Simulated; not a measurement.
According to LDA (plane waves, PAW), Al in the fcc (Cu type) structure (Fm-3m) relaxes to a = 3.984 Å. Al has 12 nearest neighbours from 2.82 Å (cuboctahedral).

Electronic character: metallic (no gap).

Measured, for comparison: a (Å) 4.018 [static lattice; 0 K; as given in Daniel Mejia-Rodriguez, S. B. Trickey, Physical review. B. (2018), arXiv:1807.09216] against 3.984. The calculation is for a static lattice.

The cell was relaxed with LDA under the symmetry of its start.

Potentials: the later of the program's two PAW sets.
